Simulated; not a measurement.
**N2 (nitrogen) at BHLYP/def2-TZVPPD**

What is the vertical ionisation energy of N2 (nitrogen) at BHLYP/def2-TZVPPD? 

The results are computed with an electronic-structure code.

15 further runs of the same task are left out: 15 set aside as unsound or not needed.

**What was measured.**

NIST CCCBDB quotes, for the gas: vertical ionisation energy 15.58 eV.

How close the calculation comes is told below.

### Step 1. Starting point

N2: 2 atoms, total charge 0, spin state singlet. As SMILES, `N#N`. Geometry: relaxed at PBE0-D4/def2-TZVP.

Bond lengths: N1–N2 1.090 Å.

### Step 2. A single-point energy at BHLYP/def2-TZVPPD

File in.yaml:

```yaml
crystal:
  periodic: [false, false, false]
  atoms:
    - {symbol: N, position_ang: [0.465500, -0.150300, 0.239800]}
    - {symbol: N, position_ang: [-0.465500, 0.150300, -0.239800]}
basis:
  gaussian: {orbitals: def2-TZVPPD.json}
hamiltonian: {xc: {name: BHLYP}}
accuracy: high
output: {orbitals: {seedname: orbitals}}
```

The basis set def2-TZVPPD is read from a file made from the Basis Set Exchange's data (not shown).

Run with:

```sh
$ dft run in.yaml --threads 1 --pin off --max-ram 3480MiB --events-out events.jsonl --progress --plain --runs-dir runs
```

Standard output:

```text
Warning: RAYON_NUM_THREADS=1 ignored (pool sized by the plan → 1); use --threads N
Functional definition: BHLYP
  name "BHLYP"
  parameter a = 0.5
  exchange = (1 - a)*b88_x + a*exact_x
  correlation = lyp_c
1022 factors; integrals over basis functions are off by at most 3.0e-9 eV
mean field evaluation 1: about -2979.4308 eV, gradient 1.8e1 eV
mean field evaluation 2: about -2979.8530 eV, gradient 8.6e0 eV
mean field evaluation 4: about -2979.9871 eV, gradient 5.5e-1 eV
mean field evaluation 8: about -2979.9898 eV, gradient 4.5e-3 eV
mean field evaluation 16: about -2979.9898 eV, gradient 4.1e-8 eV
mean field -2979.98975412 eV, -109.5126035541 hartree, gradient 4.1e-8 eV, S^2 0.000000; 0 other end points of the search recorded, 0 dependent functions left out
reference -2979.98977252 eV, -109.5126042306 hartree; 7, 7 occupied and 67, 67 virtual orbitals, 1022 factors
Total energy: -2979.98977252 eV, -109.5126042306 hartree
```

Run time: 1.4 s. Hardware: 1 thread of Arm Neoverse V1, shared host; peak memory 0.12 GiB.

### Step 3. The doublet cation at the same level

File run.yaml:

```yaml
crystal:
  periodic: [false, false, false]
  atoms:
    - {symbol: "N", position_ang: [0.465500, -0.150300, 0.239800]}
    - {symbol: "N", position_ang: [-0.465500, 0.150300, -0.239800]}
basis:
  gaussian:
    orbitals: def2-TZVPPD.json
total_charge: 1
magnetization:
  spin_polarized: true
  initial_magnetization: 1
hamiltonian:
  xc: {name: BHLYP}
accuracy: high
output:
  orbitals: {seedname: orbitals}
```

The basis set def2-TZVPPD is read from a file made from the Basis Set Exchange's data (not shown).

Run with:

```sh
$ dft run run.yaml --threads 1 --pin off --max-ram 3480MiB --events-out events.jsonl --progress --plain --runs-dir runs
```

Standard output:

```text
Warning: RAYON_NUM_THREADS=1 ignored (pool sized by the plan → 1); use --threads N
[... 5 set-up lines as earlier in the session ...]
1022 factors; integrals over basis functions are off by at most 3.0e-9 eV
mean field evaluation 1: about -2962.5960 eV, gradient 2.0e1 eV
mean field evaluation 2: about -2963.6984 eV, gradient 7.9e0 eV
mean field evaluation 4: about -2963.9043 eV, gradient 4.7e-2 eV
mean field evaluation 8: about -2963.9065 eV, gradient 7.3e-4 eV
mean field evaluation 16: about -2963.9065 eV, gradient 9.7e-8 eV
mean field -2963.90651183 eV, -108.9215553019 hartree, gradient 9.2e-9 eV, S^2 0.757253; 2 other end points of the search recorded, 0 dependent functions left out
reference -2963.90652706 eV, -108.9215558614 hartree; 7, 6 occupied and 67, 68 virtual orbitals, 1022 factors
Total energy: -2963.90652706 eV, -108.9215558614 hartree
```

Run time: 5.4 s. Hardware: 1 thread of Arm Neoverse V1, shared host; peak memory 0.16 GiB.

### Step 4. What came out

Level: BHLYP/def2-TZVPPD.

| quantity | value |
| --- | --- |
| singlet N2: total energy | -109.51260 Eh |
| singlet N2: HOMO energy | -14.18 eV |
| singlet N2: LUMO energy | 0.87 eV |
| singlet N2: HOMO–LUMO gap | 15.05 eV |
| doublet cation: total energy | -108.92156 Eh |
| doublet cation: HOMO energy (highest over α and β) | -25.73 eV |
| doublet cation: LUMO energy (lowest over α and β) | -18.07 eV |
| doublet cation: ⟨S²⟩ | 0.757 |
| vertical ionisation energy (to the doublet cation) | 16.083 eV |

In words: The vertical ionisation energy comes to 16.08 eV (1552 kJ/mol). The negative HOMO energy of the first species, 14.18 eV, lies 1.91 eV below that difference. The measured vertical value is 15.58 eV (NIST CCCBDB): this level is 0.50 eV (3 %) too high.
